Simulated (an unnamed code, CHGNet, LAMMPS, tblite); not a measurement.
How well does each level of theory give the elastic constant C12 of diamond-structure Ge?

Reference value: 49 GPa (measured, low temperature, zero-point motion not removed; as tabulated in Tanner et al. (2021), arXiv:2110.11888).

### Question
What do Tersoff Ge.tersoff (a germanene fit), GFN2-xTB, CHGNet-r²SCAN, LDA, PBE, PBE-D3(BJ), r²SCAN, LC-ωPBE, r²SCANh give, and how far is each from the reference?

### Answer

```
level (code)                                   value (GPa)  cell (Å³/atom)  difference (%)
---------------------------------------------  -----------  --------------  --------------
Tersoff Ge.tersoff (a germanene fit) (LAMMPS)         21.4           21.40             -56
GFN2-xTB (tblite)                                     36.7           23.56             -25
CHGNet-r²SCAN                                         33.9           22.93             -31
LDA (unnamed code)                                          46.9           22.21            -4.3
PBE (unnamed code)                                          36.7           23.89             -25
PBE-D3(BJ) (unnamed code)                                   41.8           23.14           -14.7
r²SCAN (unnamed code)                                       43.8           22.84           -10.6
LC-ωPBE (unnamed code)                                      62.7           21.56             +28
r²SCANh (unnamed code)                                      46.2           22.64            -5.7
```

Leaving aside Tersoff Ge.tersoff (a germanene fit) (such potentials are often fitted to it): Once the reference is moved by up to 5.0 % (a margin picked here for doubts on the reference and the settings, and for temperature and zero-point motion) and values within 1.7 % count as equal, the nearest can be LDA (-4.3 %) or r²SCANh (-5.7 %). By the same margin the farthest can be CHGNet-r²SCAN (-31 %) or LC-ωPBE (+28 %). Within 20 %: LDA, PBE-D3(BJ), r²SCAN, r²SCANh.

The measured value isn't corrected to a static lattice, so vibrations enter the comparison.  GFN2-xTB: the method was fitted mainly to molecules. GFN2-xTB: the run uses a supercell at the zone centre in place of a k mesh. LDA, PBE, PBE-D3(BJ): the solid has no gap at this level, which affects its response. PBE-D3(BJ): the dispersion coefficients are held fixed in the derivatives. Each level is taken at its own relaxed cell. Cutoffs and k meshes differ between the levels. The unnamed code's density-functional and Hartree–Fock values are scalar-relativistic unless marked +SOC, with PAW data made under PBE.

Empirical potentials (Tersoff Ge.tersoff (a germanene fit)) are fitted to chosen data: where that held the value shown, agreement is built in, and what lay outside the fit can be far off. Machine-learned potentials (CHGNet-r²SCAN) are trained on DFT data: a solid inside that data is no test of them.

Differences are worked out from the printed values.

The unnamed code is a quantum-chemistry and plane-wave program.
